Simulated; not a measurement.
**Be₂H (doublet): PBE, r2SCAN, PBE0, B3LYP over vertical spin and charge gaps, aug-cc-pVDZ**

Aim: run Be₂H (doublet) with these functionals over vertical spin and charge gaps, and hold them against the top wave-function level at the same points.

The runs use an electronic-structure code, Gaussian basis; aug-cc-pVDZ, all electrons in the functionals.

Plan: PBE, r2SCAN, PBE0, B3LYP, at charge 0, doublet; charge -1, singlet; charge -1, triplet; charge 0, quartet; charge 1, singlet; charge 1, triplet.

28 further runs of the same task are left out: 7 for a known fault of the program, 9 that didn't finish, 12 set aside as unsound or not needed.

## (1) The system

The geometry is a PBE0/def2-TZVP stationary point (not a proven minimum).

3 atoms, charge 0, spin multiplicity 2.

Atoms are counted from 1 here; the program's logs count them from 0.

Bond lengths: Be1–H3 1.348 Å.

No dispersion term is added. B3LYP takes the VWN-RPA correlation.

The geometry shown and the zero of energy belong to the point charge 0, doublet. The yardstick, FCI, and other wave-function levels (R restricted, U unrestricted, valence and pair active spaces) come from earlier runs.

## (2) PBE, charge 0, doublet

in.yaml reads:

```yaml
crystal:
  periodic: [false, false, false]
  atoms:
    - {symbol: Be, position_ang: [0.000000, 0.000000, 0.266601]}
    - {symbol: Be, position_ang: [0.000000, 0.000000, -1.881688]}
    - {symbol: H, position_ang: [0.000000, 0.000000, 1.615087]}
basis:
  gaussian: {orbitals: aug-cc-pVDZ}
magnetization: {spin_polarized: true, initial_magnetization: 1}
hamiltonian: {xc: {name: PBE}}
output: {orbitals: {seedname: orbitals}}
```

Launch:

```sh
$ dft run in.yaml --threads 1 --pin off --events-out ev --progress --plain --max-ram 2393MiB
```

Log:

```text
Functional definition: PBE
  name "PBE"
  cite "Perdew, Burke & Ernzerhof, Phys. Rev. Lett. 77, 3865 (1996) doi:10.1103/PhysRevLett.77.3865"
  parent pbe
  parameter kappa = 0.804
  parameter beta = 0.06672455060314922
  exchange = pbe_x(kappa = kappa, mu = beta*pi^2/3)
  correlation = pbe_c(beta = beta)
408 factors; their error is unknown
mean field evaluation 1: about -812.8972 eV, gradient 8.0e0 eV
mean field evaluation 2: about -813.2649 eV, gradient 4.8e0 eV
mean field evaluation 4: about -813.5648 eV, gradient 1.3e-1 eV
mean field evaluation 8: about -813.5287 eV, gradient 6.9e-3 eV
mean field evaluation 16: about -812.6330 eV, gradient 5.4e-1 eV
mean field -813.52870790 eV, -29.8966285859 hartree, gradient 4.3e-5 eV, S^2 0.751893; 4 other end points of the search recorded, 0 dependent functions left out
reference -813.52877200 eV, -29.8966309414 hartree; 5, 4 occupied and 50, 51 virtual orbitals, 408 factors
Total energy: -813.52877200 eV, -29.8966309414 hartree
```

Run time: 2.2 s. Hardware: 1 thread of Arm Neoverse V1, shared host.

From the report: ⟨S²⟩ of the determinant 0.752 (pure doublet: 0.75).

## (3) PBE, charge -1, singlet

in.yaml, as its differences from that of step 2:

```diff
@@ -8,3 +8,4 @@
   gaussian: {orbitals: aug-cc-pVDZ}
-magnetization: {spin_polarized: true, initial_magnetization: 1}
+total_charge: -1
+magnetization: {spin_polarized: true, initial_magnetization: 0}
 hamiltonian: {xc: {name: PBE}}
```

The command is unchanged.

Log, shortened:

```text
Functional definition: PBE
  name "PBE"
  cite "Perdew, Burke & Ernzerhof, Phys. Rev. Lett. 77, 3865 (1996) doi:10.1103/PhysRevLett.77.3865"
  parent pbe
[...]
408 factors; their error is unknown
[...]
mean field -814.11629874 eV, -29.9182221509 hartree, gradient 5.3e-6 eV, S^2 0.955046; 25 other end points of the search recorded, 0 dependent functions left out
reference -814.11635448 eV, -29.9182241993 hartree; 5, 5 occupied and 50, 50 virtual orbitals, 408 factors
Total energy: -814.11635448 eV, -29.9182241993 hartree
```

It took 24 s on 1 thread of Arm Neoverse V1, shared host.

From the report: ⟨S²⟩ of the determinant 0.955 (pure singlet: 0.00). The determinant is far from a pure spin state, so its energy mixes those of several spin states (harmless only where they are near-degenerate, as at dissociation).

From charge 0, doublet: -56.7 kJ/mol.

## (4) PBE, charge -1, triplet

in.yaml, as its differences from that of step 3:

```diff
@@ -9,3 +9,3 @@
 total_charge: -1
-magnetization: {spin_polarized: true, initial_magnetization: 0}
+magnetization: {spin_polarized: true, initial_magnetization: 2}
 hamiltonian: {xc: {name: PBE}}
```

Launched as before.

Log, shortened:

```text
Functional definition: PBE
  name "PBE"
  cite "Perdew, Burke & Ernzerhof, Phys. Rev. Lett. 77, 3865 (1996) doi:10.1103/PhysRevLett.77.3865"
  parent pbe
[...]
408 factors; their error is unknown
[...]
mean field -814.26023019 eV, -29.9235115342 hartree, gradient 2.3e-5 eV, S^2 2.003974; 15 other end points of the search recorded, 0 dependent functions left out
reference -814.26028582 eV, -29.9235135784 hartree; 6, 4 occupied and 49, 51 virtual orbitals, 408 factors
Total energy: -814.26028582 eV, -29.9235135784 hartree
```

It took 9 s on 1 thread of Arm Neoverse V1, shared host.

From the report: ⟨S²⟩ of the determinant 2.004 (pure triplet: 2.00).

From charge 0, doublet: -70.6 kJ/mol.

## (5) PBE, charge 0, quartet

in.yaml, as its differences from that of step 4:

```diff
@@ -8,4 +8,3 @@
   gaussian: {orbitals: aug-cc-pVDZ}
-total_charge: -1
-magnetization: {spin_polarized: true, initial_magnetization: 2}
+magnetization: {spin_polarized: true, initial_magnetization: 3}
 hamiltonian: {xc: {name: PBE}}
```

Same command.

Log:

```text
Functional definition: PBE
  name "PBE"
  cite "Perdew, Burke & Ernzerhof, Phys. Rev. Lett. 77, 3865 (1996) doi:10.1103/PhysRevLett.77.3865"
  parent pbe
  parameter kappa = 0.804
  parameter beta = 0.06672455060314922
  exchange = pbe_x(kappa = kappa, mu = beta*pi^2/3)
  correlation = pbe_c(beta = beta)
408 factors; their error is unknown
mean field evaluation 1: about -809.7296 eV, gradient 9.5e0 eV
mean field evaluation 2: about -804.1488 eV, gradient 1.9e1 eV
mean field evaluation 4: about -810.8329 eV, gradient 1.0e0 eV
mean field evaluation 8: about -810.8433 eV, gradient 2.2e-2 eV
mean field evaluation 16: about -810.8066 eV, gradient 3.3e-5 eV
mean field evaluation 32: about -808.8171 eV, gradient 4.5e0 eV
mean field evaluation 64: about -810.8031 eV, gradient 1.2e0 eV
mean field -810.80664012 eV, -29.7965944399 hartree, gradient 3.4e-5 eV, S^2 3.750558; 7 other end points of the search recorded, 0 dependent functions left out
reference -810.80672486 eV, -29.7965975541 hartree; 6, 3 occupied and 49, 52 virtual orbitals, 408 factors
Total energy: -810.80672486 eV, -29.7965975541 hartree
```

Run time: 4 s. Hardware: 1 thread of Arm Neoverse V1, shared host.

From the report: ⟨S²⟩ of the determinant 3.751 (pure quartet: 3.75).

From charge 0, doublet: +262.6 kJ/mol.

## (6) PBE, charge 1, singlet

in.yaml, as its differences from that of step 5:

```diff
@@ -8,3 +8,3 @@
   gaussian: {orbitals: aug-cc-pVDZ}
-magnetization: {spin_polarized: true, initial_magnetization: 3}
+total_charge: 1
 hamiltonian: {xc: {name: PBE}}
```

Same command.

Log:

```text
Functional definition: PBE
  name "PBE"
  cite "Perdew, Burke & Ernzerhof, Phys. Rev. Lett. 77, 3865 (1996) doi:10.1103/PhysRevLett.77.3865"
  parent pbe
  parameter kappa = 0.804
  parameter beta = 0.06672455060314922
  exchange = pbe_x(kappa = kappa, mu = beta*pi^2/3)
  correlation = pbe_c(beta = beta)
408 factors; their error is unknown
mean field evaluation 1: about -804.0222 eV, gradient 1.8e1 eV
mean field evaluation 2: about -779.5881 eV, gradient 4.1e1 eV
mean field evaluation 4: about -806.2551 eV, gradient 9.4e-1 eV
mean field evaluation 8: about -806.2283 eV, gradient 1.6e-2 eV
a density is far from that of the atoms, so the factors are made again for it
516 factors; integrals over basis functions are off by at most 1.0e-3 eV
mean field evaluation 16: about -806.2283 eV, gradient 7.7e-4 eV
mean field -806.22828771 eV, -29.6283430921 hartree, gradient 1.7e-5 eV, S^2 0.000000; 0 other end points of the search recorded, 0 dependent functions left out
reference -806.22833513 eV, -29.6283448349 hartree; 4, 4 occupied and 51, 51 virtual orbitals, 516 factors
Total energy: -806.22833513 eV, -29.6283448349 hartree
```

Wall time 0.99 s (1 thread of Arm Neoverse V1, shared host).

From charge 0, doublet: +704.4 kJ/mol.

## (7) PBE, charge 1, triplet

in.yaml, as its differences from that of step 6:

```diff
@@ -9,2 +9,3 @@
 total_charge: 1
+magnetization: {spin_polarized: true, initial_magnetization: 2}
 hamiltonian: {xc: {name: PBE}}
```

Same command.

Log:

```text
Functional definition: PBE
  name "PBE"
  cite "Perdew, Burke & Ernzerhof, Phys. Rev. Lett. 77, 3865 (1996) doi:10.1103/PhysRevLett.77.3865"
  parent pbe
  parameter kappa = 0.804
  parameter beta = 0.06672455060314922
  exchange = pbe_x(kappa = kappa, mu = beta*pi^2/3)
  correlation = pbe_c(beta = beta)
408 factors; their error is unknown
mean field evaluation 1: about -799.0949 eV, gradient 1.5e1 eV
mean field evaluation 2: about -771.4088 eV, gradient 2.9e1 eV
mean field evaluation 4: about -803.5077 eV, gradient 3.9e0 eV
mean field evaluation 8: about -803.7051 eV, gradient 1.3e-1 eV
mean field evaluation 16: about -803.7053 eV, gradient 1.8e-5 eV
mean field evaluation 32: about -800.7333 eV, gradient 8.0e0 eV
mean field -803.70529186 eV, -29.5356247048 hartree, gradient 2.0e-5 eV, S^2 2.003312; 5 other end points of the search recorded, 0 dependent functions left out
reference -803.70534732 eV, -29.5356267431 hartree; 5, 3 occupied and 50, 52 virtual orbitals, 408 factors
Total energy: -803.70534732 eV, -29.5356267431 hartree
```

Wall time 3 s (1 thread of Arm Neoverse V1, shared host).

From the report: ⟨S²⟩ of the determinant 2.003 (pure triplet: 2.00).

From charge 0, doublet: +947.8 kJ/mol.

## (8) r2SCAN, charge 0, doublet

in.yaml, as its differences from that of step 7:

```diff
@@ -8,5 +8,3 @@
   gaussian: {orbitals: aug-cc-pVDZ}
-total_charge: 1
-magnetization: {spin_polarized: true, initial_magnetization: 2}
-hamiltonian: {xc: {name: PBE}}
-output: {orbitals: {seedname: orbitals}}
+magnetization: {spin_polarized: true, initial_magnetization: 1}
+hamiltonian: {xc: {name: r2SCAN}}
```

Same command.

Log:

```text
Functional definition: r2SCAN
  name "r2SCAN"
  cite "Furness, Kaplan, Ning, Perdew & Sun, J. Phys. Chem. Lett. 11, 8208 (2020) doi:10.1021/acs.jpclett.0c02405"
  cite "Furness, Kaplan, Ning, Perdew & Sun, J. Phys. Chem. Lett. 11, 9248 (2020) doi:10.1021/acs.jpclett.0c03077"
  parent r2scan
  parameter k0 = 0.174
  parameter k1 = 0.065
  parameter a1 = 4.9479
  exchange = r2scan_x(k0 = k0, k1 = k1, a1 = a1)
  correlation = r2scan_c
408 factors; their error is unknown
mean field evaluation 1: about -814.3616 eV, gradient 6.8e0 eV
mean field evaluation 2: about -814.7519 eV, gradient 3.0e0 eV
mean field evaluation 4: about -814.8652 eV, gradient 8.4e-2 eV
mean field evaluation 8: about -814.8290 eV, gradient 4.5e-3 eV
mean field evaluation 16: about -813.5347 eV, gradient 4.2e0 eV
mean field evaluation 32: about -814.8102 eV, gradient 4.2e-1 eV
mean field -814.82898092 eV, -29.9444127380 hartree, gradient 4.0e-5 eV, S^2 0.755175; 4 other end points of the search recorded, 0 dependent functions left out
reference -814.82900826 eV, -29.9444137427 hartree; 5, 4 occupied and 50, 51 virtual orbitals, 408 factors
Total energy: -814.82900826 eV, -29.9444137427 hartree
```

Run time: 6.5 s. Hardware: 1 thread of Arm Neoverse V1, shared host.

From the report: ⟨S²⟩ of the determinant 0.755 (pure doublet: 0.75).

## (9) r2SCAN, charge -1, singlet

in.yaml, as its differences from that of step 8:

```diff
@@ -8,3 +8,5 @@
   gaussian: {orbitals: aug-cc-pVDZ}
-magnetization: {spin_polarized: true, initial_magnetization: 1}
+total_charge: -1
+magnetization: {spin_polarized: true, initial_magnetization: 0}
 hamiltonian: {xc: {name: r2SCAN}}
+output: {forces: true}
```

Same command.

Log, shortened:

```text
Functional definition: r2SCAN
  name "r2SCAN"
  cite "Furness, Kaplan, Ning, Perdew & Sun, J. Phys. Chem. Lett. 11, 8208 (2020) doi:10.1021/acs.jpclett.0c02405"
  cite "Furness, Kaplan, Ning, Perdew & Sun, J. Phys. Chem. Lett. 11, 9248 (2020) doi:10.1021/acs.jpclett.0c03077"
  parent r2scan
[...]
408 factors; their error is unknown
[...]
mean field -815.39712378 eV, -29.9652916030 hartree, gradient 5.8e-6 eV, S^2 1.016205; 22 other end points of the search recorded, 0 dependent functions left out
[...]
reference -815.39731141 eV, -29.9652984981 hartree; 5, 5 occupied and 50, 50 virtual orbitals, 408 factors
Total energy: -815.39731141 eV, -29.9652984981 hartree
Atom 0 at     0.000000     0.000000     0.266601 Å, force    -0.000000     0.000000    -0.858191 eV/Å
Atom 1 at     0.000000     0.000000    -1.881688 Å, force     0.000000    -0.000000     0.476774 eV/Å
Atom 2 at     0.000000     0.000000     1.615087 Å, force     0.000000    -0.000000     0.381418 eV/Å
Dipole moment:    -0.000000     0.000000     0.490665 e Å
```

Wall time 61 s (1 thread of Arm Neoverse V1, shared host).

From the report: ⟨S²⟩ of the determinant 1.016 (pure singlet: 0.00). The determinant is far from a pure spin state, so its energy mixes those of several spin states (harmless only where they are near-degenerate, as at dissociation).

From charge 0, doublet: -54.8 kJ/mol.

## (10) r2SCAN, charge -1, triplet

in.yaml, as its differences from that of step 9:

```diff
@@ -9,3 +9,3 @@
 total_charge: -1
-magnetization: {spin_polarized: true, initial_magnetization: 0}
+magnetization: {spin_polarized: true, initial_magnetization: 2}
 hamiltonian: {xc: {name: r2SCAN}}
```

The command is unchanged.

Log, shortened:

```text
Functional definition: r2SCAN
  name "r2SCAN"
  cite "Furness, Kaplan, Ning, Perdew & Sun, J. Phys. Chem. Lett. 11, 8208 (2020) doi:10.1021/acs.jpclett.0c02405"
  cite "Furness, Kaplan, Ning, Perdew & Sun, J. Phys. Chem. Lett. 11, 9248 (2020) doi:10.1021/acs.jpclett.0c03077"
  parent r2scan
[...]
408 factors; their error is unknown
[...]
mean field -815.55559051 eV, -29.9711151476 hartree, gradient 1.4e-5 eV, S^2 2.009106; 15 other end points of the search recorded, 0 dependent functions left out
[...]
reference -815.55573786 eV, -29.9711205627 hartree; 6, 4 occupied and 49, 51 virtual orbitals, 408 factors
Total energy: -815.55573786 eV, -29.9711205627 hartree
Atom 0 at     0.000000     0.000000     0.266601 Å, force    -0.000000     0.000000    -0.876987 eV/Å
Atom 1 at     0.000000     0.000000    -1.881688 Å, force     0.000000    -0.000000     0.442134 eV/Å
Atom 2 at     0.000000     0.000000     1.615087 Å, force     0.000000    -0.000000     0.434854 eV/Å
Dipole moment:    -0.000000     0.000000     0.542442 e Å
```

Run time: 18 s. Hardware: 1 thread of Arm Neoverse V1, shared host.

From the report: ⟨S²⟩ of the determinant 2.009 (pure triplet: 2.00).

From charge 0, doublet: -70.1 kJ/mol.

## (11) r2SCAN, charge 0, quartet

in.yaml, as its differences from that of step 10:

```diff
@@ -8,4 +8,3 @@
   gaussian: {orbitals: aug-cc-pVDZ}
-total_charge: -1
-magnetization: {spin_polarized: true, initial_magnetization: 2}
+magnetization: {spin_polarized: true, initial_magnetization: 3}
 hamiltonian: {xc: {name: r2SCAN}}
```

Same command.

Log, shortened:

```text
Functional definition: r2SCAN
  name "r2SCAN"
  cite "Furness, Kaplan, Ning, Perdew & Sun, J. Phys. Chem. Lett. 11, 8208 (2020) doi:10.1021/acs.jpclett.0c02405"
  cite "Furness, Kaplan, Ning, Perdew & Sun, J. Phys. Chem. Lett. 11, 9248 (2020) doi:10.1021/acs.jpclett.0c03077"
  parent r2scan
[...]
408 factors; their error is unknown
[...]
mean field -812.31285402 eV, -29.8519467799 hartree, gradient 5.7e-5 eV, S^2 3.751082; 8 other end points of the search recorded, 0 dependent functions left out
[...]
reference -812.31288720 eV, -29.8519479992 hartree; 6, 3 occupied and 49, 52 virtual orbitals, 408 factors
Total energy: -812.31288720 eV, -29.8519479992 hartree
Atom 0 at     0.000000     0.000000     0.266601 Å, force    -0.000000     0.000000     0.273494 eV/Å
Atom 1 at     0.000000     0.000000    -1.881688 Å, force     0.000000    -0.000000    -0.220743 eV/Å
Atom 2 at     0.000000     0.000000     1.615087 Å, force    -0.000000    -0.000000    -0.052751 eV/Å
Dipole moment:    -0.000000     0.000000     0.047142 e Å
```

It took 8 s on 1 thread of Arm Neoverse V1, shared host.

From the report: ⟨S²⟩ of the determinant 3.751 (pure quartet: 3.75).

From charge 0, doublet: +242.8 kJ/mol.

## (12) r2SCAN, charge 1, singlet

in.yaml, as its differences from that of step 11:

```diff
@@ -8,3 +8,3 @@
   gaussian: {orbitals: aug-cc-pVDZ}
-magnetization: {spin_polarized: true, initial_magnetization: 3}
+total_charge: 1
 hamiltonian: {xc: {name: r2SCAN}}
```

The command is unchanged.

Log, shortened:

```text
Functional definition: r2SCAN
  name "r2SCAN"
  cite "Furness, Kaplan, Ning, Perdew & Sun, J. Phys. Chem. Lett. 11, 8208 (2020) doi:10.1021/acs.jpclett.0c02405"
  cite "Furness, Kaplan, Ning, Perdew & Sun, J. Phys. Chem. Lett. 11, 9248 (2020) doi:10.1021/acs.jpclett.0c03077"
  parent r2scan
[...]
408 factors; their error is unknown
[...]
a density is far from that of the atoms, so the factors are made again for it
514 factors; integrals over basis functions are off by at most 1.0e-3 eV
[...]
mean field -807.49691156 eV, -29.6749641587 hartree, gradient 1.3e-5 eV, S^2 0.000000; 0 other end points of the search recorded, 0 dependent functions left out
[...]
reference -807.49692671 eV, -29.6749647155 hartree; 4, 4 occupied and 51, 51 virtual orbitals, 514 factors
Total energy: -807.49692671 eV, -29.6749647155 hartree
Atom 0 at     0.000000     0.000000     0.266601 Å, force    -0.000000     0.000000     0.556052 eV/Å
Atom 1 at     0.000000     0.000000    -1.881688 Å, force     0.000000    -0.000000    -0.209878 eV/Å
Atom 2 at     0.000000     0.000000     1.615087 Å, force     0.000000    -0.000000    -0.346174 eV/Å
Dipole moment:    -0.000000     0.000000    -1.207599 e Å
```

Run time: 2.2 s. Hardware: 1 thread of Arm Neoverse V1, shared host.

From charge 0, doublet: +707.4 kJ/mol.

## (13) r2SCAN, charge 1, triplet

in.yaml, as its differences from that of step 12:

```diff
@@ -9,2 +9,3 @@
 total_charge: 1
+magnetization: {spin_polarized: true, initial_magnetization: 2}
 hamiltonian: {xc: {name: r2SCAN}}
```

Launched as before.

Log, shortened:

```text
Functional definition: r2SCAN
  name "r2SCAN"
  cite "Furness, Kaplan, Ning, Perdew & Sun, J. Phys. Chem. Lett. 11, 8208 (2020) doi:10.1021/acs.jpclett.0c02405"
  cite "Furness, Kaplan, Ning, Perdew & Sun, J. Phys. Chem. Lett. 11, 9248 (2020) doi:10.1021/acs.jpclett.0c03077"
  parent r2scan
[...]
408 factors; their error is unknown
[...]
mean field -805.13360478 eV, -29.5881142365 hartree, gradient 9.3e-6 eV, S^2 2.008939; 5 other end points of the search recorded, 0 dependent functions left out
[...]
reference -805.13362605 eV, -29.5881150180 hartree; 5, 3 occupied and 50, 52 virtual orbitals, 408 factors
Total energy: -805.13362605 eV, -29.5881150180 hartree
Atom 0 at     0.000000     0.000000     0.266601 Å, force     0.000000     0.000000     1.613988 eV/Å
Atom 1 at     0.000000     0.000000    -1.881688 Å, force     0.000000     0.000000    -1.803100 eV/Å
Atom 2 at     0.000000     0.000000     1.615087 Å, force    -0.000000    -0.000000     0.189112 eV/Å
Dipole moment:    -0.000000     0.000000    -0.101365 e Å
```

It took 7 s on 1 thread of Arm Neoverse V1, shared host.

From the report: ⟨S²⟩ of the determinant 2.009 (pure triplet: 2.00).

From charge 0, doublet: +935.5 kJ/mol.

## (14) PBE0, charge 0, doublet

in.yaml, as its differences from that of step 13:

```diff
@@ -8,5 +8,4 @@
   gaussian: {orbitals: aug-cc-pVDZ}
-total_charge: 1
-magnetization: {spin_polarized: true, initial_magnetization: 2}
-hamiltonian: {xc: {name: r2SCAN}}
-output: {forces: true}
+magnetization: {spin_polarized: true, initial_magnetization: 1}
+hamiltonian: {xc: {name: PBE0}}
+output: {orbitals: {seedname: orbitals}}
```

Same command.

Log:

```text
Functional definition: PBE0
  name "PBE0"
  cite "Adamo & Barone, J. Chem. Phys. 110, 6158 (1999) doi:10.1063/1.478522"
  cite "Perdew, Burke & Ernzerhof, Phys. Rev. Lett. 77, 3865 (1996) doi:10.1103/PhysRevLett.77.3865"
  parent pbe
  parameter a = 0.25
  parameter kappa = 0.804
  parameter beta = 0.06672455060314922
  exchange = (1 - a)*pbe_x(kappa = kappa, mu = beta*pi^2/3) + a*exact_x
  correlation = pbe_c(beta = beta)
408 factors; their error is unknown
mean field evaluation 1: about -813.5461 eV, gradient 6.1e0 eV
mean field evaluation 2: about -813.9698 eV, gradient 2.0e0 eV
mean field evaluation 4: about -814.0273 eV, gradient 7.1e-2 eV
mean field evaluation 8: about -813.9949 eV, gradient 7.9e-4 eV
mean field evaluation 16: about -813.3343 eV, gradient 3.0e0 eV
mean field -813.99487881 eV, -29.9137600507 hartree, gradient 1.2e-5 eV, S^2 0.752783; 1 other end points of the search recorded, 0 dependent functions left out
reference -813.99492269 eV, -29.9137616633 hartree; 5, 4 occupied and 50, 51 virtual orbitals, 408 factors
Total energy: -813.99492269 eV, -29.9137616633 hartree
```

It took 0.99 s on 1 thread of Arm Neoverse V1, shared host.

From the report: ⟨S²⟩ of the determinant 0.753 (pure doublet: 0.75).

## (15) PBE0, charge -1, singlet

in.yaml, as its differences from that of step 14:

```diff
@@ -8,4 +8,5 @@
   gaussian: {orbitals: aug-cc-pVDZ}
-magnetization: {spin_polarized: true, initial_magnetization: 1}
+total_charge: -1
+magnetization: {spin_polarized: true, initial_magnetization: 0}
 hamiltonian: {xc: {name: PBE0}}
-output: {orbitals: {seedname: orbitals}}
+output: {forces: true, orbitals: {seedname: orbitals}}
```

Launched as before.

Log, shortened:

```text
Functional definition: PBE0
  name "PBE0"
  cite "Adamo & Barone, J. Chem. Phys. 110, 6158 (1999) doi:10.1063/1.478522"
  cite "Perdew, Burke & Ernzerhof, Phys. Rev. Lett. 77, 3865 (1996) doi:10.1103/PhysRevLett.77.3865"
  parent pbe
[...]
408 factors; their error is unknown
[...]
mean field -814.47523170 eV, -29.9314126939 hartree, gradient 7.1e-9 eV, S^2 0.987033; 15 other end points of the search recorded, 0 dependent functions left out
[...]
reference -814.47527249 eV, -29.9314141927 hartree; 5, 5 occupied and 50, 50 virtual orbitals, 408 factors
WARN: the results are in doubt because the forces break the atoms' symmetry
Total energy: -814.47527249 eV, -29.9314141927 hartree
Atom 0 at     0.000000     0.000000     0.266601 Å, force     0.059974    -0.225795    -0.808124 eV/Å
Atom 1 at     0.000000     0.000000    -1.881688 Å, force    -0.023128     0.087075     0.404339 eV/Å
Atom 2 at     0.000000     0.000000     1.615087 Å, force    -0.036846     0.138720     0.403785 eV/Å
Dipole moment:     0.037244    -0.140214     0.642752 e Å
In doubt: the forces break the atoms' symmetry
```

Wall time 18 s (1 thread of Arm Neoverse V1, shared host).

From the report: ⟨S²⟩ of the determinant 0.987 (pure singlet: 0.00). The determinant is far from a pure spin state, so its energy mixes those of several spin states (harmless only where they are near-degenerate, as at dissociation). Mind the lines of doubt at the end of the log.

From charge 0, doublet: -46.3 kJ/mol.

(Part 1 of 2 ends here.)
